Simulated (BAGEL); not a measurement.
**C2H5F (SMILES CCF): HF/6-31G(d,p) (DC, density fitting with svp-jkfit, spherical functions)**

Aim: the energy difference between two shapes of C2H5F at HF/6-31G** (DC, density fitting with svp-jkfit, spherical functions), from 2 runs. 

Program for the calculation: BAGEL 1.2.2.

**Measured values to compare with.**

From NIST CCCBDB, for the gas: dipole moment 1.96 D.

The runs below are set against these values where they give the same quantity.

**1. The system as given**

The species is C2H5F (8 atoms), meant as a singlet with charge 0. As SMILES, `CCF`. Geometry: relaxed at PBE0-D4/def2-TZVP.

Bond lengths: C1–C2 1.504 Å, C2–F3 1.386 Å, C1–H4 1.093 Å, C1–H5 1.092 Å, C1–H6 1.091 Å, C2–H7 1.094 Å, C2–H8 1.094 Å. Some angles: C1–C2–F3 110.1°, C1–C2–H7 111.6°, C1–C2–H8 111.6°, F3–C2–H7 107.4°, F3–C2–H8 107.4°, C2–C1–H4 109.9°, C2–C1–H5 110.8°, C2–C1–H6 110.8°, H7–C2–H8 108.6°, H4–C1–H5 108.4°.

**2. Energy and forces at HF/6-31G(d,p) (DC, density fitting with svp-jkfit, spherical functions)**

job.json reads:

```json
{ "bagel": [

{
  "title": "molecule",
  "basis": "6-31gss.json",
  "df_basis": "svp-jkfit",
  "angstrom": "true",
  "geometry": [
    { "atom": "C", "xyz": [   -0.431700,    0.566900,   -0.264600 ] },
    { "atom": "C", "xyz": [    0.378400,   -0.599100,    0.230500 ] },
    { "atom": "F", "xyz": [    1.663300,   -0.186400,    0.546500 ] },
    { "atom": "H", "xyz": [   -1.443900,    0.237400,   -0.512600 ] },
    { "atom": "H", "xyz": [    0.018600,    0.998500,   -1.160400 ] },
    { "atom": "H", "xyz": [   -0.500300,    1.343000,    0.499800 ] },
    { "atom": "H", "xyz": [    0.464000,   -1.381500,   -0.529800 ] },
    { "atom": "H", "xyz": [   -0.056300,   -1.036000,    1.134800 ] }
  ]
},
{ "title": "hf" },
{
  "title": "force",
  "method": [
    { "title": "dhf", "gaunt": "false", "breit": "false" }
  ]
}

]}
```

The basis set 6-31G** is read from a file made from the Basis Set Exchange's data (not shown).

On the command line:

```sh
$ BAGEL_NUM_THREADS=1 BAGEL job.json > job.out
```

Output:

```text
* using 1 threads per process

  ===============================================================
  ===============================================================

  *** Geometry ***

  { "atom" : "C", "xyz" : [     -0.815795,      1.071286,     -0.500022 ] },
  { "atom" : "C", "xyz" : [      0.715072,     -1.132135,      0.435582 ] },
  { "atom" : "F", "xyz" : [      3.143181,     -0.352245,      1.032735 ] },
  { "atom" : "H", "xyz" : [     -2.728576,      0.448621,     -0.968674 ] },
  { "atom" : "H", "xyz" : [      0.035149,      1.886892,     -2.192838 ] },
  { "atom" : "H", "xyz" : [     -0.945430,      2.537902,      0.944485 ] },
  { "atom" : "H", "xyz" : [      0.876833,     -2.610657,     -1.001177 ] },
  { "atom" : "H", "xyz" : [     -0.106392,     -1.957756,      2.144461 ] },

  Number of auxiliary basis functions:      317

  Since a DF basis is specified, we compute 2- and 3-index integrals:
    o Being stored without compression. Storage requirement is 0.011 GB

  Number of basis functions:       67
  Number of electrons      :       26

    * METHOD: MOLECULE                             0.09

  *** RHF ***

  === Nuclear Repulsion ===
    79.4159691191

      * DIIS with orbital gradients will be used.

  === RHF iteration (6-31gss.json) ===
      0       -177.96872049          0.01820745           0.02
      1       -178.05651809          0.00931506           0.02
      2       -178.08236327          0.00191118           0.02
      3       -178.08361423          0.00046663           0.02
      4       -178.08367968          0.00008245           0.02
      5       -178.08368354          0.00001781           0.02
      6       -178.08368379          0.00000409           0.02
      7       -178.08368380          0.00000095           0.02
      8       -178.08368380          0.00000025           0.02
      9       -178.08368380          0.00000006           0.02
     10       -178.08368380          0.00000003           0.02
     11       -178.08368380          0.00000001           0.02
    * SCF iteration converged.

    * Permanent dipole moment:
           (    0.756665,     0.168403,     0.201567) a.u.

    * METHOD: HF                                   0.26

  The gradients will be computed analytically.
  *** Geometry (Relativistic) ***

  *** Dirac HF ***

  === Nuclear Repulsion ===
    79.4159691191

      * DIIS with orbital gradients will be used.

  === Dirac RHF iteration (6-31gss.json, RKB) ===
      0       -178.20603998          0.00004800           1.35
imaginary part of energy is nonzero!! Perhaps Fock is not Hermite for some reasons -3.274821495e-12
      1       -178.20604018          0.00000777           1.41
imaginary part of energy is nonzero!! Perhaps Fock is not Hermite for some reasons -2.017861681e-12
      2       -178.20604072          0.00000464           1.39
imaginary part of energy is nonzero!! Perhaps Fock is not Hermite for some reasons 1.539381361e-12
      3       -178.20604095          0.00000089           1.38
imaginary part of energy is nonzero!! Perhaps Fock is not Hermite for some reasons 1.52151024e-12
      4       -178.20604097          0.00000023           1.37
      5       -178.20604098          0.00000007           1.39
imaginary part of energy is nonzero!! Perhaps Fock is not Hermite for some reasons -2.277049534e-12
      6       -178.20604098          0.00000001           1.39
    * SCF iteration converged.

    * Permanent dipole moment: Dirac Hartree-Fock
           (    0.755632,     0.168073,     0.201312) a.u.

  * Nuclear energy gradient

    o Atom   0
        x          0.0042149053
        y         -0.0066685616
        z          0.0027615170
    o Atom   1
        x         -0.0082744951
        y          0.0092235204
        z         -0.0045450808
    o Atom   2
        x          0.0099813739
        y          0.0020693819
        z          0.0026968038
    o Atom   3
        x         -0.0046312931
        y         -0.0016342547
        z         -0.0011093422
    o Atom   4
        x          0.0020017276
        y          0.0017792663
        z         -0.0045352349
    o Atom   5
        x         -0.0006244860
        y          0.0034948117
        z          0.0038275580
    o Atom   6
        x          0.0004782103
        y         -0.0053341480
        z         -0.0053377033
    o Atom   7
        x         -0.0031459428
        y         -0.0029300161
        z          0.0062414825
  * Gradient computed with                              6.01

    * METHOD: FORCE                               17.77

  ===============================================================
```

Run time: 18 s. Hardware: 1 thread of Arm Neoverse V1, shared host; peak memory 0.66 GiB.

**3. The distorted shape, same level**

job.json reads:

```json
{ "bagel": [

{
  "title": "molecule",
  "basis": "6-31gss.json",
  "df_basis": "svp-jkfit",
  "angstrom": "true",
  "geometry": [
    { "atom": "C", "xyz": [      -0.449466,       0.575751,      -0.264848 ] },
    { "atom": "C", "xyz": [       0.422719,      -0.613536,       0.208031 ] },
    { "atom": "F", "xyz": [       1.689034,      -0.203559,       0.579155 ] },
    { "atom": "H", "xyz": [      -1.408992,       0.174895,      -0.453268 ] },
    { "atom": "H", "xyz": [      -0.026836,       1.004522,      -1.198841 ] },
    { "atom": "H", "xyz": [      -0.507188,       1.355736,       0.422902 ] },
    { "atom": "H", "xyz": [       0.451584,      -1.385642,      -0.491432 ] },
    { "atom": "H", "xyz": [      -0.056548,      -1.024602,       1.122427 ] }
  ]
},

{ "title": "hf" },

{
  "title": "force",
  "method": [
    { "title": "dhf", "gaunt": "false", "breit": "false" }
  ]
}

]}
```

The basis set 6-31G** is read from a file made from the Basis Set Exchange's data (not shown).

On the command line:

```sh
$ BAGEL_NUM_THREADS=1 BAGEL job.json > job.out
```

Output:

```text
* using 1 threads per process

  ===============================================================
  ===============================================================

  *** Geometry ***

  { "atom" : "C", "xyz" : [     -0.849368,      1.088012,     -0.500490 ] },
  { "atom" : "C", "xyz" : [      0.798823,     -1.159415,      0.393122 ] },
  { "atom" : "F", "xyz" : [      3.191812,     -0.384671,      1.094444 ] },
  { "atom" : "H", "xyz" : [     -2.662609,      0.330504,     -0.856552 ] },
  { "atom" : "H", "xyz" : [     -0.050713,      1.898271,     -2.265481 ] },
  { "atom" : "H", "xyz" : [     -0.958446,      2.561970,      0.799169 ] },
  { "atom" : "H", "xyz" : [      0.853370,     -2.618484,     -0.928672 ] },
  { "atom" : "H", "xyz" : [     -0.106860,     -1.936217,      2.121080 ] },

  Number of auxiliary basis functions:      317

  Since a DF basis is specified, we compute 2- and 3-index integrals:
    o Being stored without compression. Storage requirement is 0.011 GB

  Number of basis functions:       67
  Number of electrons      :       26

    * METHOD: MOLECULE                             0.09

  *** RHF ***

  === Nuclear Repulsion ===
    79.0146123159

      * DIIS with orbital gradients will be used.

  === RHF iteration (6-31gss.json) ===
      0       -177.96361049          0.01825215           0.02
      1       -178.05035407          0.00927165           0.02
      2       -178.07553100          0.00191127           0.02
      3       -178.07676024          0.00045459           0.02
      4       -178.07682324          0.00008155           0.02
      5       -178.07682696          0.00001722           0.02
      6       -178.07682719          0.00000463           0.02
      7       -178.07682721          0.00000141           0.02
      8       -178.07682721          0.00000027           0.02
      9       -178.07682721          0.00000008           0.02
     10       -178.07682721          0.00000003           0.02
     11       -178.07682721          0.00000001           0.02
    * SCF iteration converged.

    * Permanent dipole moment:
           (    0.742409,     0.177458,     0.232472) a.u.

    * METHOD: HF                                   0.28

  The gradients will be computed analytically.
  *** Geometry (Relativistic) ***

  *** Dirac HF ***

  === Nuclear Repulsion ===
    79.0146123159

      * DIIS with orbital gradients will be used.

  === Dirac RHF iteration (6-31gss.json, RKB) ===
      0       -178.19919171          0.00004801           1.52
imaginary part of energy is nonzero!! Perhaps Fock is not Hermite for some reasons -1.403683593e-12
      1       -178.19919191          0.00000776           1.64
      2       -178.19919244          0.00000464           1.49
      3       -178.19919267          0.00000089           1.41
      4       -178.19919269          0.00000022           1.42
imaginary part of energy is nonzero!! Perhaps Fock is not Hermite for some reasons 1.278172988e-12
      5       -178.19919270          0.00000007           1.42
      6       -178.19919270          0.00000001           1.40
    * SCF iteration converged.

    * Permanent dipole moment: Dirac Hartree-Fock
           (    0.741386,     0.177126,     0.232170) a.u.

  * Nuclear energy gradient

    o Atom   0
        x         -0.0449859379
        y          0.0272012070
        z          0.0360442989
    o Atom   1
        x          0.0236277976
        y         -0.0378538277
        z         -0.0528796114
    o Atom   2
        x          0.0092278880
        y          0.0049691461
        z          0.0112795182
    o Atom   3
        x          0.0214260817
        y          0.0026133743
        z          0.0063776330
    o Atom   4
        x          0.0089860095
        y          0.0077067926
        z         -0.0117683940
    o Atom   5
        x          0.0009604440
        y         -0.0197171275
        z         -0.0270675896
    o Atom   6
        x         -0.0097985478
        y          0.0189513823
        z          0.0253971017
    o Atom   7
        x         -0.0094437351
        y         -0.0038709471
        z          0.0126170433
  * Gradient computed with                              5.97

    * METHOD: FORCE                               18.48

  ===============================================================
```

Run time: 19 s. Hardware: 1 thread of Arm Neoverse V1, shared host; peak memory 0.66 GiB.

**4. What came out**

At HF/6-31G** (DC, density fitting with svp-jkfit, spherical functions):

| quantity | value |
| --- | --- |
| first shape: total energy | -178.20604 Eh |
| first shape: dipole moment | 2.03 D |
| first shape: largest force on an atom | 0.679 eV/Å |
| distorted shape: total energy | -178.19919 Eh |
| distorted shape: dipole moment | 2.03 D |
| distorted shape: largest force on an atom | 3.558 eV/Å |
| energy change with the atoms displaced | 0.186 eV |

With the atoms displaced the energy rises by 0.19 eV (4.3 kcal/mol). The first shape isn't relaxed at this level, so the change isn't measured from a minimum. The largest force (first shape) is 0.68 eV/Å: the shape isn't a stationary point for this species at this level. Experiment gives 1.96 D for the dipole moment (NIST CCCBDB), so the computed value is 0.07 D (4 %) too high.
